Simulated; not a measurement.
In plane-wave PAW PBEsol, Hf in the hcp (Mg type) structure (P6_3/mmc) relaxes to a = 3.161 Å, c = 4.996 Å. Hf has 12 nearest neighbours from 3.09 Å (anticuboctahedral).

Electronic character: metallic (no gap).

The bulk modulus is 114 GPa. The relaxed-ion elastic constants in GPa are C11 = 181, C12 = 79.5, C13 = 72.7, C33 = 207, C44 = 49.0. The elastic constants imply a Debye temperature near 234 K.

Measured, for comparison: V (Å³/atom) 22.30 [static lattice; 0 K; as given in K. Lejaeghere, V. Van Speybroeck, G. Van Oost et al., Critical reviews in solid state and materials sciences (2013), arXiv:1204.2733] against 21.61; B₀ (GPa) 110 [static lattice; 0 K; as given in Vázquez-Parga, Fernández-Martínez, Viñes, J. Chem. Theory Comput. (2023), doi:10.1021/acs.jctc.3c00612] against 114. The calculation is for a static lattice.

The PBEsol relaxation kept the symmetry of its start. The run is not spin-polarised. As this level gives no gap, shear constants depend on the k-mesh and smearing (Fermi–Dirac, 0.1 eV here). Axis ratios of metals converge slowly with the k-mesh, so a and c are less sure than the volume. Spin–orbit coupling is left out wherever it is not named.

Potentials: the later of the program's two PAW sets.
